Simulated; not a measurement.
# PN+ (quartet): PBE, BLYP, r2SCAN, B97M-V, PBE0, B3LYP, wB97M-V, B2PLYP over vertical gaps between states, def2-QZVPP

Aim: run PN+ (quartet) with these functionals over vertical gaps between states, and hold them against the top wave-function level at the same points.

The runs use an electronic-structure code, Gaussian basis; def2-QZVPP, all electrons in the functionals, frozen cores in the correlation of double hybrids and RPA.

To be run: PBE, BLYP, r2SCAN, B97M-V, PBE0, B3LYP, wB97M-V, B2PLYP, at charge 1, quartet; charge 1, doublet; charge 1, sextet.

### Step 1. The geometry

The geometry is a PBE0/def2-TZVP stationary point (not a proven minimum).

2 atoms, charge 1, spin multiplicity 4.

Atoms are counted from 1 here; the program's logs count them from 0.

Bond lengths: N1–P2 1.793 Å.

No dispersion term is added; B97M-V, wB97M-V hold VV10 nonlocal correlation. B3LYP takes the VWN-RPA correlation.

The geometry shown and the zero of energy belong to the point charge 1, quartet. The yardstick, UCCSD(T), and other wave-function levels (R restricted, U unrestricted, valence and pair active spaces) come from earlier runs.

### Step 2. PBE, charge 1, quartet

File in.yaml:

```yaml
crystal:
  periodic: [false, false, false]
  atoms:
    - {symbol: N, position_ang: [0.000000, 0.000000, 0.000000]}
    - {symbol: P, position_ang: [0.000000, 0.000000, 1.793000]}
basis:
  gaussian: {orbitals: "def2-QZVPP.json"}
total_charge: 1
magnetization: {spin_polarized: true, initial_magnetization: 3}
hamiltonian: {xc: {name: PBE}}
output: {orbitals: {seedname: orbitals}}
```

Command:

```sh
$ dft run in.yaml --threads 1 --pin off --events-out ev --progress --plain --max-ram 2393MiB
```

The log of the run:

```text
Functional definition: PBE
  name "PBE"
  cite "Perdew, Burke & Ernzerhof, Phys. Rev. Lett. 77, 3865 (1996) doi:10.1103/PhysRevLett.77.3865"
  parent pbe
  parameter kappa = 0.804
  parameter beta = 0.06672455060314922
  exchange = pbe_x(kappa = kappa, mu = beta*pi^2/3)
  correlation = pbe_c(beta = beta)
513 factors; their error is unknown
mean field evaluation 1: about -10737.1682 eV, gradient 6.3e1 eV
mean field evaluation 2: about -10592.4012 eV, gradient 1.2e2 eV
mean field evaluation 4: about -10758.1253 eV, gradient 5.6e0 eV
mean field evaluation 8: about -10758.2653 eV, gradient 2.0e-1 eV
mean field evaluation 16: about -10758.2623 eV, gradient 4.0e-5 eV
mean field evaluation 32: about -10758.1446 eV, gradient 4.2e0 eV
mean field evaluation 64: about -10757.1822 eV, gradient 3.3e-6 eV
mean field evaluation 96: about -10757.1822 eV, gradient 1.3e-5 eV
mean field evaluation 128: about -10758.0013 eV, gradient 6.5e0 eV
mean field -10758.26225766 eV, -395.3588457570 hartree, gradient 1.1e-5 eV, S^2 3.759565; 13 other end points of the search recorded, 0 dependent functions left out
reference -10758.26229152 eV, -395.3588470011 hartree; 12, 9 occupied and 115, 118 virtual orbitals, 513 factors
Total energy: -10758.26229152 eV, -395.3588470011 hartree
```

It took 12 s on 1 thread of Arm Neoverse V2, shared host.

From the report: ⟨S²⟩ of the determinant 3.760 (pure quartet: 3.75).

### Step 3. PBE, charge 1, doublet

in.yaml, as its differences from that of step 2:

```diff
@@ -8,3 +8,3 @@
 total_charge: 1
-magnetization: {spin_polarized: true, initial_magnetization: 3}
+magnetization: {spin_polarized: true, initial_magnetization: 1}
 hamiltonian: {xc: {name: PBE}}
```

Launched as before.

The log of the run:

```text
Functional definition: PBE
  name "PBE"
  cite "Perdew, Burke & Ernzerhof, Phys. Rev. Lett. 77, 3865 (1996) doi:10.1103/PhysRevLett.77.3865"
  parent pbe
  parameter kappa = 0.804
  parameter beta = 0.06672455060314922
  exchange = pbe_x(kappa = kappa, mu = beta*pi^2/3)
  correlation = pbe_c(beta = beta)
513 factors; their error is unknown
mean field evaluation 1: about -10712.7840 eV, gradient 9.7e1 eV
mean field evaluation 2: about -10495.7217 eV, gradient 1.4e2 eV
mean field evaluation 4: about -10748.6516 eV, gradient 5.2e1 eV
mean field evaluation 8: about -10760.0998 eV, gradient 1.5e0 eV
mean field evaluation 16: about -10760.1109 eV, gradient 2.7e-3 eV
mean field evaluation 32: about -10759.3241 eV, gradient 3.6e0 eV
mean field evaluation 64: about -10759.6568 eV, gradient 1.1e0 eV
mean field -10760.11085321 eV, -395.4267803903 hartree, gradient 3.2e-6 eV, S^2 0.776119; 8 other end points of the search recorded, 0 dependent functions left out
reference -10760.11088384 eV, -395.4267815162 hartree; 11, 10 occupied and 116, 117 virtual orbitals, 513 factors
Total energy: -10760.11088384 eV, -395.4267815162 hartree
```

It took 7 s on 1 thread of Arm Neoverse V2, shared host.

From the report: ⟨S²⟩ of the determinant 0.776 (pure doublet: 0.75).

From charge 1, quartet: -1.849 eV.

### Step 4. PBE, charge 1, sextet

in.yaml, as its differences from that of step 3:

```diff
@@ -8,3 +8,3 @@
 total_charge: 1
-magnetization: {spin_polarized: true, initial_magnetization: 1}
+magnetization: {spin_polarized: true, initial_magnetization: 5}
 hamiltonian: {xc: {name: PBE}}
```

The command is unchanged.

The log of the run:

```text
Functional definition: PBE
  name "PBE"
  cite "Perdew, Burke & Ernzerhof, Phys. Rev. Lett. 77, 3865 (1996) doi:10.1103/PhysRevLett.77.3865"
  parent pbe
  parameter kappa = 0.804
  parameter beta = 0.06672455060314922
  exchange = pbe_x(kappa = kappa, mu = beta*pi^2/3)
  correlation = pbe_c(beta = beta)
513 factors; their error is unknown
mean field evaluation 1: about -10750.8247 eV, gradient 3.4e1 eV
mean field evaluation 2: about -10733.7763 eV, gradient 6.1e1 eV
mean field evaluation 4: about -10756.1112 eV, gradient 5.0e0 eV
mean field evaluation 8: about -10756.2350 eV, gradient 7.4e-2 eV
mean field evaluation 16: about -10756.2350 eV, gradient 2.2e-5 eV
mean field -10756.23502554 eV, -395.2843463507 hartree, gradient 2.2e-5 eV, S^2 8.753299; 0 other end points of the search recorded, 0 dependent functions left out
reference -10756.23506373 eV, -395.2843477542 hartree; 13, 8 occupied and 114, 119 virtual orbitals, 513 factors
Total energy: -10756.23506373 eV, -395.2843477542 hartree
```

Wall time 1.6 s (1 thread of Arm Neoverse V2, shared host).

From the report: ⟨S²⟩ of the determinant 8.753 (pure sextet: 8.75).

From charge 1, quartet: +2.027 eV.

### Step 5. BLYP, charge 1, quartet

in.yaml, as its differences from that of step 4:

```diff
@@ -8,4 +8,3 @@
 total_charge: 1
-magnetization: {spin_polarized: true, initial_magnetization: 5}
-hamiltonian: {xc: {name: PBE}}
-output: {orbitals: {seedname: orbitals}}
+magnetization: {spin_polarized: true, initial_magnetization: 3}
+hamiltonian: {xc: {name: BLYP}}
```

The command is unchanged.

The log of the run, cut to the lines that bear on the results:

```text
Functional definition: BLYP
  name "BLYP"
  cite "Becke, Phys. Rev. A 38, 3098 (1988) doi:10.1103/PhysRevA.38.3098"
  cite "Lee, Yang & Parr, Phys. Rev. B 37, 785 (1988) doi:10.1103/PhysRevB.37.785"
[...]
513 factors; their error is unknown
[...]
mean field -10764.40732269 eV, -395.5846727316 hartree, gradient 8.3e-6 eV, S^2 3.757901; 10 other end points of the search recorded, 0 dependent functions left out
reference -10764.40756139 eV, -395.5846815035 hartree; 12, 9 occupied and 115, 118 virtual orbitals, 513 factors
Total energy: -10764.40756139 eV, -395.5846815035 hartree
```

Run time: 9.5 s. Hardware: 1 thread of Arm Neoverse V2, shared host.

From the report: ⟨S²⟩ of the determinant 3.758 (pure quartet: 3.75).

### Step 6. BLYP, charge 1, doublet

in.yaml, as its differences from that of step 5:

```diff
@@ -8,3 +8,3 @@
 total_charge: 1
-magnetization: {spin_polarized: true, initial_magnetization: 3}
+magnetization: {spin_polarized: true, initial_magnetization: 1}
 hamiltonian: {xc: {name: BLYP}}
```

Same command.

The log of the run, cut to the lines that bear on the results:

```text
Functional definition: BLYP
  name "BLYP"
  cite "Becke, Phys. Rev. A 38, 3098 (1988) doi:10.1103/PhysRevA.38.3098"
  cite "Lee, Yang & Parr, Phys. Rev. B 37, 785 (1988) doi:10.1103/PhysRevB.37.785"
[...]
513 factors; their error is unknown
[...]
mean field -10766.34332356 eV, -395.6558194512 hartree, gradient 2.5e-5 eV, S^2 0.774062; 8 other end points of the search recorded, 0 dependent functions left out
reference -10766.34356228 eV, -395.6558282240 hartree; 11, 10 occupied and 116, 117 virtual orbitals, 513 factors
Total energy: -10766.34356228 eV, -395.6558282240 hartree
```

Wall time 6.5 s (1 thread of Arm Neoverse V2, shared host).

From the report: ⟨S²⟩ of the determinant 0.774 (pure doublet: 0.75).

From charge 1, quartet: -1.936 eV.

### Step 7. BLYP, charge 1, sextet

in.yaml, as its differences from that of step 6:

```diff
@@ -8,3 +8,3 @@
 total_charge: 1
-magnetization: {spin_polarized: true, initial_magnetization: 1}
+magnetization: {spin_polarized: true, initial_magnetization: 5}
 hamiltonian: {xc: {name: BLYP}}
```

The command is unchanged.

The log of the run:

```text
Functional definition: BLYP
  name "BLYP"
  cite "Becke, Phys. Rev. A 38, 3098 (1988) doi:10.1103/PhysRevA.38.3098"
  cite "Lee, Yang & Parr, Phys. Rev. B 37, 785 (1988) doi:10.1103/PhysRevB.37.785"
  parameter beta = 0.0042
  parameter a = 0.04918
  parameter b = 0.132
  parameter c = 0.2533
  parameter d = 0.349
  exchange = b88_x(beta = beta)
  correlation = lyp_c(a = a, b = b, c = c, d = d)
513 factors; their error is unknown
mean field evaluation 1: about -10756.2416 eV, gradient 3.6e1 eV
mean field evaluation 2: about -10737.5544 eV, gradient 6.4e1 eV
mean field evaluation 4: about -10762.0175 eV, gradient 5.6e0 eV
mean field evaluation 8: about -10762.1766 eV, gradient 7.4e-2 eV
mean field evaluation 16: about -10762.1766 eV, gradient 2.9e-5 eV
mean field -10762.17658565 eV, -395.5026946574 hartree, gradient 2.9e-5 eV, S^2 8.753565; 0 other end points of the search recorded, 0 dependent functions left out
reference -10762.17683533 eV, -395.5027038331 hartree; 13, 8 occupied and 114, 119 virtual orbitals, 513 factors
Total energy: -10762.17683533 eV, -395.5027038331 hartree
```

Wall time 1.5 s (1 thread of Arm Neoverse V2, shared host).

From the report: ⟨S²⟩ of the determinant 8.754 (pure sextet: 8.75).

From charge 1, quartet: +2.231 eV.

### Step 8. r2SCAN, charge 1, quartet

in.yaml, as its differences from that of step 7:

```diff
@@ -8,3 +8,3 @@
 total_charge: 1
-magnetization: {spin_polarized: true, initial_magnetization: 5}
-hamiltonian: {xc: {name: BLYP}}
+magnetization: {spin_polarized: true, initial_magnetization: 3}
+hamiltonian: {xc: {name: r2SCAN}}
```

Launched as before.

The log of the run, cut to the lines that bear on the results:

```text
Functional definition: r2SCAN
  name "r2SCAN"
  cite "Furness, Kaplan, Ning, Perdew & Sun, J. Phys. Chem. Lett. 11, 8208 (2020) doi:10.1021/acs.jpclett.0c02405"
  cite "Furness, Kaplan, Ning, Perdew & Sun, J. Phys. Chem. Lett. 11, 9248 (2020) doi:10.1021/acs.jpclett.0c03077"
  parent r2scan
[...]
513 factors; their error is unknown
[...]
mean field -10762.61782610 eV, -395.5189099447 hartree, gradient 4.9e-6 eV, S^2 3.769003; 11 other end points of the search recorded, 0 dependent functions left out
reference -10762.61783803 eV, -395.5189103834 hartree; 12, 9 occupied and 115, 118 virtual orbitals, 513 factors
Total energy: -10762.61783803 eV, -395.5189103834 hartree
```

Run time: 23 s. Hardware: 1 thread of Arm Neoverse V2, shared host.

From the report: ⟨S²⟩ of the determinant 3.769 (pure quartet: 3.75).

### Step 9. r2SCAN, charge 1, doublet

in.yaml, as its differences from that of step 8:

```diff
@@ -8,3 +8,3 @@
 total_charge: 1
-magnetization: {spin_polarized: true, initial_magnetization: 3}
+magnetization: {spin_polarized: true, initial_magnetization: 1}
 hamiltonian: {xc: {name: r2SCAN}}
```

Same command.

The log of the run, cut to the lines that bear on the results:

```text
Functional definition: r2SCAN
  name "r2SCAN"
  cite "Furness, Kaplan, Ning, Perdew & Sun, J. Phys. Chem. Lett. 11, 8208 (2020) doi:10.1021/acs.jpclett.0c02405"
  cite "Furness, Kaplan, Ning, Perdew & Sun, J. Phys. Chem. Lett. 11, 9248 (2020) doi:10.1021/acs.jpclett.0c03077"
  parent r2scan
[...]
513 factors; their error is unknown
[...]
mean field -10764.19183869 eV, -395.5767538406 hartree, gradient 1.3e-5 eV, S^2 0.962492; 9 other end points of the search recorded, 0 dependent functions left out
reference -10764.19184990 eV, -395.5767542525 hartree; 11, 10 occupied and 116, 117 virtual orbitals, 513 factors
Total energy: -10764.19184990 eV, -395.5767542525 hartree
```

Wall time 19 s (1 thread of Arm Neoverse V2, shared host).

From the report: ⟨S²⟩ of the determinant 0.962 (pure doublet: 0.75).

From charge 1, quartet: -1.574 eV.

### Step 10. r2SCAN, charge 1, sextet

in.yaml, as its differences from that of step 9:

```diff
@@ -8,3 +8,3 @@
 total_charge: 1
-magnetization: {spin_polarized: true, initial_magnetization: 1}
+magnetization: {spin_polarized: true, initial_magnetization: 5}
 hamiltonian: {xc: {name: r2SCAN}}
```

The command is unchanged.

The log of the run:

```text
Functional definition: r2SCAN
  name "r2SCAN"
  cite "Furness, Kaplan, Ning, Perdew & Sun, J. Phys. Chem. Lett. 11, 8208 (2020) doi:10.1021/acs.jpclett.0c02405"
  cite "Furness, Kaplan, Ning, Perdew & Sun, J. Phys. Chem. Lett. 11, 9248 (2020) doi:10.1021/acs.jpclett.0c03077"
  parent r2scan
  parameter k0 = 0.174
  parameter k1 = 0.065
  parameter a1 = 4.9479
  exchange = r2scan_x(k0 = k0, k1 = k1, a1 = a1)
  correlation = r2scan_c
513 factors; their error is unknown
mean field evaluation 1: about -10756.7926 eV, gradient 3.0e1 eV
mean field evaluation 2: about -10747.5444 eV, gradient 4.8e1 eV
mean field evaluation 4: about -10760.9379 eV, gradient 3.0e0 eV
mean field evaluation 8: about -10760.9781 eV, gradient 1.6e-1 eV
mean field evaluation 16: about -10760.9782 eV, gradient 3.3e-5 eV
mean field -10760.97816330 eV, -395.4586534484 hartree, gradient 4.9e-5 eV, S^2 8.757223; 0 other end points of the search recorded, 0 dependent functions left out
reference -10760.97817589 eV, -395.4586539108 hartree; 13, 8 occupied and 114, 119 virtual orbitals, 513 factors
Total energy: -10760.97817589 eV, -395.4586539108 hartree
```

Run time: 3.9 s. Hardware: 1 thread of Arm Neoverse V2, shared host.

From the report: ⟨S²⟩ of the determinant 8.757 (pure sextet: 8.75).

From charge 1, quartet: +1.640 eV.

### Step 11. B97M-V, charge 1, quartet

in.yaml, as its differences from that of step 10:

```diff
@@ -8,3 +8,3 @@
 total_charge: 1
-magnetization: {spin_polarized: true, initial_magnetization: 5}
-hamiltonian: {xc: {name: r2SCAN}}
+magnetization: {spin_polarized: true, initial_magnetization: 3}
+hamiltonian: {xc: {name: B97M-V}}
```

Same command.

The log of the run, cut to the lines that bear on the results:

```text
Functional definition: B97M-V
  name "B97M-V"
  cite "Mardirossian & Head-Gordon, J. Chem. Phys. 142, 074111 (2015) doi:10.1063/1.4907719"
  cite "Becke, J. Chem. Phys. 107, 8554 (1997) doi:10.1063/1.475007"
  cite "Vydrov & Van Voorhis, J. Chem. Phys. 133, 244103 (2010) doi:10.1063/1.3521275"
  # Of w^i u^j: cxij and so on, Table III.
[...]
  gx(w, u) = cx00 + cx01*u + cx02*u^2 + (cx10 + cx11*u)*w
  gss(w, u) = css00 + css02*u^2 + css10*w + (css32*w^3 + css42*w^4)*u^2
  gos(w, u) = cos00 + cos01*u + cos03*u^3 + cos10*w + cos32*w^3*u^2
[...]
      + integral(e_c_pw_mod_opposite_spin*gos(b97_w_opposite, b97_u_opposite)) + vv10(b, c)
513 factors; their error is unknown
[...]
mean field -10761.38574144 eV, -395.4736316687 hartree, gradient 9.2e-6 eV, S^2 3.765150; 10 other end points of the search recorded, 0 dependent functions left out
reference -10761.38578993 eV, -395.4736334506 hartree; 12, 9 occupied and 115, 118 virtual orbitals, 513 factors
Total energy: -10761.38578993 eV, -395.4736334506 hartree
```

Wall time 34 s (1 thread of Arm Neoverse V2, shared host); peak memory 0.27 GiB.

From the report: ⟨S²⟩ of the determinant 3.765 (pure quartet: 3.75).

### Step 12. B97M-V, charge 1, doublet

in.yaml, as its differences from that of step 11:

```diff
@@ -8,3 +8,3 @@
 total_charge: 1
-magnetization: {spin_polarized: true, initial_magnetization: 3}
+magnetization: {spin_polarized: true, initial_magnetization: 1}
 hamiltonian: {xc: {name: B97M-V}}
```

Launched as before.

The log of the run, cut to the lines that bear on the results:

```text
Functional definition: B97M-V
  name "B97M-V"
  cite "Mardirossian & Head-Gordon, J. Chem. Phys. 142, 074111 (2015) doi:10.1063/1.4907719"
  cite "Becke, J. Chem. Phys. 107, 8554 (1997) doi:10.1063/1.475007"
  cite "Vydrov & Van Voorhis, J. Chem. Phys. 133, 244103 (2010) doi:10.1063/1.3521275"
  # Of w^i u^j: cxij and so on, Table III.
[...]
  gx(w, u) = cx00 + cx01*u + cx02*u^2 + (cx10 + cx11*u)*w
  gss(w, u) = css00 + css02*u^2 + css10*w + (css32*w^3 + css42*w^4)*u^2
  gos(w, u) = cos00 + cos01*u + cos03*u^3 + cos10*w + cos32*w^3*u^2
[...]
      + integral(e_c_pw_mod_opposite_spin*gos(b97_w_opposite, b97_u_opposite)) + vv10(b, c)
513 factors; their error is unknown
[...]
mean field -10763.02453997 eV, -395.5338564039 hartree, gradient 1.8e-5 eV, S^2 0.886363; 11 other end points of the search recorded, 0 dependent functions left out
reference -10763.02458556 eV, -395.5338580793 hartree; 11, 10 occupied and 116, 117 virtual orbitals, 513 factors
Total energy: -10763.02458556 eV, -395.5338580793 hartree
```

Run time: 23 s. Hardware: 1 thread of Arm Neoverse V2, shared host.

From the report: ⟨S²⟩ of the determinant 0.886 (pure doublet: 0.75).

From charge 1, quartet: -1.639 eV.

### Step 13. B97M-V, charge 1, sextet

in.yaml, as its differences from that of step 12:

```diff
@@ -8,3 +8,3 @@
 total_charge: 1
-magnetization: {spin_polarized: true, initial_magnetization: 1}
+magnetization: {spin_polarized: true, initial_magnetization: 5}
 hamiltonian: {xc: {name: B97M-V}}
```

Same command.

The log of the run, cut to the lines that bear on the results:

```text
Functional definition: B97M-V
  name "B97M-V"
  cite "Mardirossian & Head-Gordon, J. Chem. Phys. 142, 074111 (2015) doi:10.1063/1.4907719"
  cite "Becke, J. Chem. Phys. 107, 8554 (1997) doi:10.1063/1.475007"
  cite "Vydrov & Van Voorhis, J. Chem. Phys. 133, 244103 (2010) doi:10.1063/1.3521275"
  # Of w^i u^j: cxij and so on, Table III.
[...]
  gx(w, u) = cx00 + cx01*u + cx02*u^2 + (cx10 + cx11*u)*w
  gss(w, u) = css00 + css02*u^2 + css10*w + (css32*w^3 + css42*w^4)*u^2
  gos(w, u) = cos00 + cos01*u + cos03*u^3 + cos10*w + cos32*w^3*u^2
[...]
      + integral(e_c_pw_mod_opposite_spin*gos(b97_w_opposite, b97_u_opposite)) + vv10(b, c)
513 factors; their error is unknown
[...]
mean field -10759.52719672 eV, -395.4053314100 hartree, gradient 2.0e-5 eV, S^2 8.757425; 0 other end points of the search recorded, 0 dependent functions left out
reference -10759.52724649 eV, -395.4053332390 hartree; 13, 8 occupied and 114, 119 virtual orbitals, 513 factors
Total energy: -10759.52724649 eV, -395.4053332390 hartree
```

Wall time 6 s (1 thread of Arm Neoverse V2, shared host).

From the report: ⟨S²⟩ of the determinant 8.757 (pure sextet: 8.75).

From charge 1, quartet: +1.859 eV.

### Step 14. PBE0, charge 1, quartet

in.yaml, as its differences from that of step 13:

```diff
@@ -8,3 +8,4 @@
 total_charge: 1
-magnetization: {spin_polarized: true, initial_magnetization: 5}
-hamiltonian: {xc: {name: B97M-V}}
+magnetization: {spin_polarized: true, initial_magnetization: 3}
+hamiltonian: {xc: {name: PBE0}}
+output: {orbitals: {seedname: orbitals}}
```

Launched as before.

The log of the run, cut to the lines that bear on the results:

```text
Functional definition: PBE0
  name "PBE0"
  cite "Adamo & Barone, J. Chem. Phys. 110, 6158 (1999) doi:10.1063/1.478522"
  cite "Perdew, Burke & Ernzerhof, Phys. Rev. Lett. 77, 3865 (1996) doi:10.1103/PhysRevLett.77.3865"
  parent pbe
[...]
545 factors; their error is unknown
[...]
mean field -10758.95309897 eV, -395.3842337069 hartree, gradient 7.1e-6 eV, S^2 3.763314; 6 other end points of the search recorded, 0 dependent functions left out
reference -10758.95312443 eV, -395.3842346426 hartree; 12, 9 occupied and 115, 118 virtual orbitals, 545 factors
Total energy: -10758.95312443 eV, -395.3842346426 hartree
```

Wall time 10 s (1 thread of Arm Neoverse V2, shared host).

From the report: ⟨S²⟩ of the determinant 3.763 (pure quartet: 3.75).

### Step 15. PBE0, charge 1, doublet

in.yaml, as its differences from that of step 14:

```diff
@@ -8,3 +8,3 @@
 total_charge: 1
-magnetization: {spin_polarized: true, initial_magnetization: 3}
+magnetization: {spin_polarized: true, initial_magnetization: 1}
 hamiltonian: {xc: {name: PBE0}}
```

Same command.

The log of the run, cut to the lines that bear on the results:

```text
Functional definition: PBE0
  name "PBE0"
  cite "Adamo & Barone, J. Chem. Phys. 110, 6158 (1999) doi:10.1063/1.478522"
  cite "Perdew, Burke & Ernzerhof, Phys. Rev. Lett. 77, 3865 (1996) doi:10.1103/PhysRevLett.77.3865"
  parent pbe
[...]
545 factors; their error is unknown
[...]
mean field -10760.34528767 eV, -395.4353956979 hartree, gradient 1.6e-5 eV, S^2 1.078408; 11 other end points of the search recorded, 0 dependent functions left out
reference -10760.34531086 eV, -395.4353965503 hartree; 11, 10 occupied and 116, 117 virtual orbitals, 545 factors
Total energy: -10760.34531086 eV, -395.4353965503 hartree
```

Run time: 18 s. Hardware: 1 thread of Arm Neoverse V2, shared host; peak memory 0.25 GiB.

From the report: ⟨S²⟩ of the determinant 1.078 (pure doublet: 0.75).

From charge 1, quartet: -1.392 eV.

### Step 16. PBE0, charge 1, sextet

in.yaml, as its differences from that of step 15:

```diff
@@ -8,3 +8,3 @@
 total_charge: 1
-magnetization: {spin_polarized: true, initial_magnetization: 1}
+magnetization: {spin_polarized: true, initial_magnetization: 5}
 hamiltonian: {xc: {name: PBE0}}
```

Launched as before.

The log of the run:

```text
Functional definition: PBE0
  name "PBE0"
  cite "Adamo & Barone, J. Chem. Phys. 110, 6158 (1999) doi:10.1063/1.478522"
  cite "Perdew, Burke & Ernzerhof, Phys. Rev. Lett. 77, 3865 (1996) doi:10.1103/PhysRevLett.77.3865"
  parent pbe
  parameter a = 0.25
  parameter kappa = 0.804
  parameter beta = 0.06672455060314922
  exchange = (1 - a)*pbe_x(kappa = kappa, mu = beta*pi^2/3) + a*exact_x
  correlation = pbe_c(beta = beta)
545 factors; their error is unknown
mean field evaluation 1: about -10754.0360 eV, gradient 2.6e1 eV
mean field evaluation 2: about -10751.3419 eV, gradient 3.3e1 eV
mean field evaluation 4: about -10757.1410 eV, gradient 1.3e0 eV
mean field evaluation 8: about -10757.1486 eV, gradient 4.8e-2 eV
mean field evaluation 16: about -10757.1661 eV, gradient 3.8e-5 eV
mean field -10757.16606634 eV, -395.3185614689 hartree, gradient 3.8e-5 eV, S^2 8.754761; 0 other end points of the search recorded, 0 dependent functions left out
reference -10757.16609486 eV, -395.3185625171 hartree; 13, 8 occupied and 114, 119 virtual orbitals, 545 factors
Total energy: -10757.16609486 eV, -395.3185625171 hartree
```

Run time: 2 s. Hardware: 1 thread of Arm Neoverse V2, shared host.

From the report: ⟨S²⟩ of the determinant 8.755 (pure sextet: 8.75).

From charge 1, quartet: +1.787 eV.

[end of part 1 of 2]
